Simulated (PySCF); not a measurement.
# Nitrosyl fluoride (NOF): NMR shifts, electronic excitations and K edges in gas and solvents

Aim: compute the NMR shifts, electronic excitations and K edges of Nitrosyl fluoride (NOF) (`O=NF`), and see what a dielectric continuum does where one was used.

Computed with PySCF 2.14.0, with density-fitted response routines of our own, on a single molecule, in the gas phase or a continuum. Atoms count from 0, in the outputs and in this text.

**Experimental background.**

NIST CCCBDB Release 22 (SRD 101), experimental dipoles reports, for the gas: dipole moment 1.81 D.

The runs below are set against these values where they give the same quantity.

**1. Starting geometry**

3 atoms, charge 0, multiplicity 1; geometry from: GFN2-xTB. The atoms were then displaced at random by about 0.01 Å, so the start is not that level's minimum.

Bonds of the start (Å): O0–N1 1.13, N1–F2 1.48.

**2. Optimising the geometry at PBE0-D3(BJ)/def2-SVP**

Job settings and geometry (Å):

```
{"job": {"xc": "PBE0", "basis": "def2-SVP", "d3": "d3bj", "grid": 1, "shake": 0.01, "kind": "geom"}, "charge": 0, "multiplicity": 1}
O     -0.984020    -0.310300     0.001180
N     -0.163590     0.472530    -0.013640
F      1.153630    -0.197170    -0.006720
```

Started as:

```sh
$ OMP_NUM_THREADS=1 python probes_run.py task.json out
```

This one command runs all jobs of the session in turn.

Output:

```text
step   0  E = -229.29604501  max force = 0.010346
step   1  E = -229.26702760  max force = 0.274634
step   2  E = -229.29185282  max force = 0.076565
step   3  E = -229.29570179  max force = 0.027600
step   4  E = -229.29631850  max force = 0.003181
step   5  E = -229.29634223  max force = 0.001834
step   6  E = -229.29635097  max force = 0.001225
step   7  E = -229.29635238  max force = 0.000431
step   8  E = -229.29635270  max force = 0.000076
optimisation converged
```

It took 3 s on 1 thread of Arm Neoverse V2, shared host; peak memory 0.25 GiB.

Step by step: (the energy doesn't fall at every step)

```csv
step,energy from step 0 (eV),largest force component (eV/Å)
0,0.0000,0.5320
1,0.7896,14.1223
2,0.1141,3.9371
3,0.0093,1.4192
4,-0.0074,0.1636
5,-0.0081,0.0943
6,-0.0083,0.0630
7,-0.0084,0.0222
8,-0.0084,0.0039
```

Close pairs (by a distance rule), those that changed most:

```csv
bond,before (Å),after (Å),change (Å)
N1–F2,1.478,1.450,-0.027
O0–N1,1.134,1.136,+0.002
```

The end geometry stands in the next job.

```csv
at the end point,value
point group (found at 0.08 Å tolerance),Cs
"rotational constants (GHz, main isotopes)","99.265, 12.469, 11.078"
dipole moment (D),0.98
```

**3. Nuclear shieldings: PBE0/pcSseg-1 in acetone**

Job settings and geometry (Å):

```
{"job": {"kind": "nmr", "xc": "PBE0", "basis": "pcSseg-1", "solvent": "acetone", "pop": true}, "charge": 0, "multiplicity": 1}
O     -0.397837     0.898890    -0.288985
N      0.454740     0.175679    -0.085348
F     -0.055311    -1.108456     0.355604
```

Method: GIAO PBE0/pcSseg-1 NMR shielding, non-relativistic, IEF-PCM acetone.

Output:

```text
coarse grid: 3240 points
cycle   1  E = -229.2961761835  dE =  4.966e-01  |g| = 8.682e-01  |ddm| = 1.784e+00
cycle   2  E = -228.9187919733  dE =  3.774e-01  |g| = 1.769e+00  |ddm| = 1.114e+00
cycle   3  E = -229.4311742679  dE = -5.124e-01  |g| = 4.148e-02  |ddm| = 7.479e-01
cycle   4  E = -229.4314081460  dE = -2.339e-04  |g| = 1.915e-02  |ddm| = 3.316e-02
cycle   5  E = -229.4314232924  dE = -1.515e-05  |g| = 1.557e-02  |ddm| = 1.472e-02
cycle   6  E = -229.4314623831  dE = -3.909e-05  |g| = 2.448e-03  |ddm| = 8.781e-03
cycle   7  E = -229.4314636101  dE = -1.227e-06  |g| = 3.915e-04  |ddm| = 1.735e-03
final grid: 33808 points
cycle   8  E = -229.4626314805  dE =  1.015e-05  |g| = 1.179e-02  |ddm| = 9.789e-03
cycle   9  E = -229.4625396160  dE =  9.186e-05  |g| = 2.603e-02  |ddm| = 1.644e-02
cycle  10  E = -229.4626544100  dE = -1.148e-04  |g| = 1.478e-03  |ddm| = 1.193e-02
cycle  11  E = -229.4626547370  dE = -3.270e-07  |g| = 1.446e-04  |ddm| = 7.388e-04
cycle  12  E = -229.4626547408  dE = -3.806e-09  |g| = 5.550e-05  |ddm| = 1.259e-04
cycle  13  E = -229.4626547414  dE = -6.143e-10  |g| = 1.031e-05  |ddm| = 4.015e-05
converged SCF energy = -229.4626547414

GIAO shielding tensors (ppm)
atom      isotropic    diamagn.    paramagn.     s11        s22        s33       span
  0 O     -512.372     397.538    -909.911  -1151.050   -491.392    105.324   1256.374
  1 N     -293.806     301.244    -595.049   -713.703   -136.880    -30.835    682.868
  2 F     -299.739     476.720    -776.460  -1021.514    -86.523    208.819   1230.332
```

It took 1.3 s on 1 thread of Arm Neoverse V2, shared host; peak memory 0.28 GiB.

Shifts follow as δ = σ(reference) − σ, with reference shieldings (ppm) from runs at the same level and on the same kind of geometry: 19F CFCl3 180.4, 15N NH3 268.4, 17O H2O 342.8. The references are single molecules in the same continuum, so shifts against H2O, NH3, PH3, H3PO4 or CFCl3 are not on the usual liquid scales and can be off by tens of ppm.

```csv
atoms,environment,σ (ppm),δ (ppm)
O0,oxygen bonded to N,-512.4,855.1
N1,nitroso nitrogen,-293.8,562.2
F2,fluorine bonded to N,-299.7,480.1
```

Charges from the same density, by scheme (e):

```csv
atoms,Mulliken,IAO,Hirshfeld,ESP fit
O0,-0.09,-0.09,-0.01,0.03
N1,0.41,0.39,0.19,0.16
F2,-0.32,-0.30,-0.18,-0.19
```

Mayer bond orders: O0–N1 2.05, N1–F2 0.80.

**4. NMR shieldings: PBE0/pcSseg-1 in dichloromethane**

Job settings and geometry (Å):

```
{"job": {"kind": "nmr", "xc": "PBE0", "basis": "pcSseg-1", "solvent": "dichloromethane", "pop": false}, "charge": 0, "multiplicity": 1}
O     -0.397837     0.898890    -0.288985
N      0.454740     0.175679    -0.085348
F     -0.055311    -1.108456     0.355604
```

Level: GIAO PBE0/pcSseg-1 NMR shielding, non-relativistic, IEF-PCM dichloromethane.

Output:

```text
coarse grid: 3240 points
cycle   1  E = -229.2951747608  dE =  4.976e-01  |g| = 8.703e-01  |ddm| = 1.784e+00
cycle   2  E = -228.9111100228  dE =  3.841e-01  |g| = 1.781e+00  |ddm| = 1.121e+00
cycle   3  E = -229.4308953703  dE = -5.198e-01  |g| = 4.282e-02  |ddm| = 7.544e-01
cycle   4  E = -229.4310962933  dE = -2.009e-04  |g| = 2.666e-02  |ddm| = 3.755e-02
cycle   5  E = -229.4311483220  dE = -5.203e-05  |g| = 1.877e-02  |ddm| = 2.048e-02
cycle   6  E = -229.4312064648  dE = -5.814e-05  |g| = 2.095e-03  |ddm| = 1.017e-02
cycle   7  E = -229.4312074344  dE = -9.696e-07  |g| = 3.953e-04  |ddm| = 1.667e-03
final grid: 33808 points
cycle   8  E = -229.4623759748  dE =  1.011e-05  |g| = 1.178e-02  |ddm| = 9.770e-03
cycle   9  E = -229.4622831985  dE =  9.278e-05  |g| = 2.611e-02  |ddm| = 1.648e-02
cycle  10  E = -229.4623988258  dE = -1.156e-04  |g| = 1.516e-03  |ddm| = 1.200e-02
cycle  11  E = -229.4623991711  dE = -3.453e-07  |g| = 1.495e-04  |ddm| = 7.608e-04
cycle  12  E = -229.4623991751  dE = -4.073e-09  |g| = 5.591e-05  |ddm| = 1.284e-04
cycle  13  E = -229.4623991758  dE = -6.244e-10  |g| = 1.056e-05  |ddm| = 4.059e-05
converged SCF energy = -229.4623991758

GIAO shielding tensors (ppm)
atom      isotropic    diamagn.    paramagn.     s11        s22        s33       span
  0 O     -513.876     397.548    -911.424  -1155.413   -492.140    105.924   1261.337
  1 N     -294.720     301.244    -595.963   -715.193   -136.240    -32.726    682.468
  2 F     -303.696     476.644    -780.340  -1029.444    -88.509    206.866   1236.309
```

Run time: 0.69 s. Hardware: 1 thread of Arm Neoverse V2, shared host; peak memory 0.28 GiB.

Key values: δ O0 855.9, N1 562.9, F2 483.8 ppm.

**5. Excited states and response: wB97X-D/def2-SVPD**

Job settings and geometry (Å):

```
{"job": {"kind": "uv", "xc": "wB97X-D", "basis": "def2-SVPD", "dynamic": true, "nstates": 6, "ntriplets": 0}, "charge": 0, "multiplicity": 1}
O     -0.397837     0.898890    -0.288985
N      0.454740     0.175679    -0.085348
F     -0.055311    -1.108456     0.355604
```

Level: TDDFT wB97X-D/def2-SVPD, vertical, gas phase, core orbitals frozen in the response.

Output:

```text
coarse grid: 3240 points
cycle   1  E = -229.2889339112  dE =  4.363e-01  |g| = 8.843e-01  |ddm| = 1.969e+00
cycle   2  E = -229.1079183303  dE =  1.810e-01  |g| = 1.419e+00  |ddm| = 1.306e+00
cycle   3  E = -229.4418145964  dE = -3.339e-01  |g| = 5.200e-02  |ddm| = 7.850e-01
cycle   4  E = -229.4422615938  dE = -4.470e-04  |g| = 2.132e-02  |ddm| = 4.704e-02
cycle   5  E = -229.4423229629  dE = -6.137e-05  |g| = 1.450e-02  |ddm| = 2.333e-02
cycle   6  E = -229.4423620027  dE = -3.904e-05  |g| = 3.806e-03  |ddm| = 9.791e-03
cycle   7  E = -229.4423674025  dE = -5.400e-06  |g| = 7.697e-04  |ddm| = 5.717e-03
final grid: 33808 points
cycle   8  E = -229.4727276111  dE = -2.168e-05  |g| = 5.810e-03  |ddm| = 3.280e-02
cycle   9  E = -229.4727195596  dE =  8.051e-06  |g| = 9.316e-03  |ddm| = 9.433e-03
cycle  10  E = -229.4727336852  dE = -1.413e-05  |g| = 6.696e-04  |ddm| = 5.211e-03
cycle  11  E = -229.4727337533  dE = -6.807e-08  |g| = 4.236e-04  |ddm| = 7.910e-04
cycle  12  E = -229.4727337973  dE = -4.401e-08  |g| = 1.037e-04  |ddm| = 4.720e-04
cycle  13  E = -229.4727338019  dE = -4.584e-09  |g| = 2.741e-05  |ddm| = 1.577e-04
cycle  14  E = -229.4727338028  dE = -9.233e-10  |g| = 6.653e-06  |ddm| = 8.810e-05
converged SCF energy = -229.4727338028

Static polarisability (au): isotropic 16.098, principal 11.522 13.732 23.040

Singlet excitations
state   eV       nm        f      main configurations
  1   4.0170    308.6   0.00198   H->L 0.99
  2   6.2517    198.3   0.00030   H-1->L 0.98
  3   7.1011    174.6   0.00533   H-2->L 0.79, H->L+1 0.20
  4   9.4877    130.7   0.07849   H-1->L+1 0.67, H->L+1 0.26
  5   9.7052    127.8   0.00108   H-3->L 0.91
  6   9.9061    125.2   0.00123   H-2->L+1 0.93
```

Run time: 2 s. Hardware: 1 thread of Arm Neoverse V2, shared host; peak memory 0.3 GiB.

Frontier orbitals and where they lie:

```csv
orbital,eV,atoms
HOMO−3,-17.78,"O0 43 %, N1 41 %, F2 16 %"
HOMO−2,-14.17,"F2 79 %, O0 15 %, N1 7 %"
HOMO−1,-13.85,"F2 81 %, O0 12 %, N1 7 %"
HOMO,-11.89,"O0 39 %, F2 31 %, N1 30 %"
LUMO,-1.50,"N1 52 %, O0 40 %, F2 8 %"
LUMO+1,2.34,"N1 47 %, F2 36 %, O0 17 %"
LUMO+2,4.03,"O0 87 %, F2 8 %, N1 5 %"
```

With each of the 6 states as a Gaussian band of 0.4 eV half-width at 1/e, the curve within the window shown has maxima at 308 nm (ε 80), 174 nm (ε 220), 130 nm (ε 3,200) L/(mol cm). Beyond the last state computed it falls off for lack of states. The curve at chosen wavelengths:

(nm, ε (L/mol/cm)): (121, 164), (131, 3152), (140, 206), (150, 0), (160, 19), (169, 162), (179, 172), (188, 45), (198, 14), (208, 7), (217, 2), (227, 0), (237, 0), (246, 0), (256, 1), (266, 6), (275, 19), (285, 41), (295, 66), (304, 79), (314, 77), (323, 65), (333, 46), (343, 28), (352, 17), (362, 9)

Leading natural transition orbitals of singlet state 4: the hole lies on F2 72 %; N1 21 %; O0 7 %; the particle on N1 53 %; F2 32 %; O0 16 %.

Leading natural transition orbitals of singlet state 1: the hole lies on O0 48 %; F2 30 %; N1 22 %; the particle on N1 55 %; O0 38 %; F2 7 %.

Further results of this job:

```csv
property,computed,measured
dipole moment (D),1.15,1.81
polarisability (Å³),2.39,–
HOMO–LUMO gap (eV),10.38,–
−ε(HOMO) (eV),11.89,–
C6 with itself (au),137,–
```

Measured: gas; NIST CCCBDB Release 22 (SRD 101), experimental dipoles.

Orbitals, density, ELF and potential are computed afterwards from the orbital file.

Frontier orbitals at wB97X-D/def2-SVPD, with the share of their density that lies nearest to each atom:

```csv
orbital,energy (eV),lies on
HOMO,-11.89,O0 39 %; N1 31 %; F2 30 %
LUMO,-1.50,N1 56 %; O0 38 %; F2 7 %
```

ELF in a plane through or near 3 of the atoms.

Values, 10 rows by 14 columns:
```
0.00 0.00 0.00 0.00 0.00 0.00 0.00 0.00 0.00 0.00 0.00 0.00 0.00 0.00
0.00 0.00 0.00 0.00 0.00 0.00 0.06 0.14 0.04 0.00 0.00 0.00 0.00 0.00
0.00 0.00 0.00 0.00 0.00 0.06 0.84 0.95 0.78 0.09 0.00 0.00 0.00 0.00
0.00 0.00 0.01 0.08 0.12 0.06 0.92 0.98 0.86 0.09 0.04 0.01 0.00 0.00
0.00 0.00 0.14 0.49 0.83 0.63 0.70 0.81 0.61 0.67 0.74 0.32 0.01 0.00
0.00 0.00 0.14 0.52 0.78 0.26 0.52 0.55 0.55 0.54 0.88 0.41 0.03 0.00
0.00 0.00 0.04 0.25 0.71 0.84 0.22 0.16 0.91 0.91 0.67 0.18 0.01 0.00
0.00 0.00 0.00 0.06 0.30 0.39 0.03 0.06 0.67 0.63 0.30 0.02 0.00 0.00
0.00 0.00 0.00 0.00 0.01 0.02 0.00 0.00 0.08 0.08 0.01 0.00 0.00 0.00
0.00 0.00 0.00 0.00 0.00 0.00 0.00 0.00 0.00 0.00 0.00 0.00 0.00 0.00
```
The map spans 7.5 Å across and 6.1 Å up, centred on the molecule. Atoms in the plane (x, y in Å): O0 (1.0, -0.3), N1 (0.1, 0.5), F2 (-1.1, -0.2).

On the surface of density 0.002 e/bohr³ the electrostatic potential runs, from the 1st to the 99th percentile, from -0.72 V near F2 to 1.27 V near N1.

(Part 1 of 2 ends here.)
